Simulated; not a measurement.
AgBr (rock salt, space group No. 225), the unnamed program at the PBE level (PAW), all energies at zero smearing, with the estimated change up to a 700 eV cutoff added, with one set of potentials and settings (totals compare only within such a set). Cell of 2 atoms (1 Ag, 1 Br): -10374.370 eV.

```json
[
 {"element": "Ag", "reference phase": "R-3m, 3 atoms in the cell", "E (eV/atom)": "-7590.5531"},
 {"element": "Br", "reference phase": "Cmce, 4 atoms in the cell", "E (eV/atom)": "-2783.1821"}
]
```

Formation energy per atom, worked out: (-10374.370 − 1×(-7590.5531) − 1×(-2783.1821))/2 = -0.317 eV/atom (-31 kJ per mol of atoms), at 0 K, without zero-point energy or fitted corrections.

Measured, for comparison: ΔH_f (eV/atom) -0.52 [room temperature; 298 K; as given in Amanda Wang, Ryan Kingsbury, Matthew McDermott et al., Scientific Reports (2021), doi:10.1038/s41598-021-94550-5] against -0.32. The calculation is for a static lattice.

Space group Fm-3m (rock salt). The cell was relaxed with PBE under the symmetry of its start. The run is not spin-polarised. The references are the lowest solids computed at this level, not always the standard phases.

Potentials: the later of the program's two PAW sets.
